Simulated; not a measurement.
In DFT-PBEsol with PAW potentials, Bi in the A7 (α-As type) structure (R-3m) relaxes to a = 4.525 Å, c = 11.649 Å.

Electronic character: no gap, with almost no states at the Fermi level (zero-gap or semimetallic). Gap from PBEsol with spin–orbit coupling: none (metallic).

The bulk modulus is 37.2 GPa. The relaxed-ion elastic constants in GPa are C11 = 70.8, C12 = 32.3, C13 = 27.6, C14 = -5.7, C33 = 41.1, C44 = 10.1. The elastic constants imply a Debye temperature near 115 K. The highest mode at Γ lies at 96 cm⁻¹.

Measured, for comparison: V (Å³/atom) 35.13 [static lattice; 0 K; as given in K. Lejaeghere, V. Van Speybroeck, G. Van Oost et al., Critical reviews in solid state and materials sciences (2013), arXiv:1204.2733] against 34.43; B₀ (GPa) 32.1 [static lattice; 0 K; as given in K. Lejaeghere, V. Van Speybroeck, G. Van Oost et al., Critical reviews in solid state and materials sciences (2013), arXiv:1204.2733] against 37.2; C11 (GPa) 69.3 [0 K or low temperature; 4 K; as given in B. Arnaud, S. Lebègue, G. Raffy, Physical review. B. (2016), arXiv:1602.08959] against 70.8. The calculation is for a static lattice.

Symmetry was held in the PBEsol relaxation; of distortions, only those at the zone centre were tested. As this level gives no gap, shear constants depend on the k-mesh and smearing (Fermi–Dirac, 0.1 eV here). As this level gives no gap, phonon frequencies hold no LO–TO term and depend on the k-mesh and smearing (Fermi–Dirac, 0.1 eV here). Axis ratios of metals converge slowly with the k-mesh, so a and c are less sure than the volume. Scalar-relativistic: spin–orbit coupling is off unless named, which matters more the heavier the elements.

Potentials: the earlier of the program's two PAW sets. The files were generated under PBE; for other functionals the program regenerates the frozen cores, and for LDA and PBEsol the local potential too.
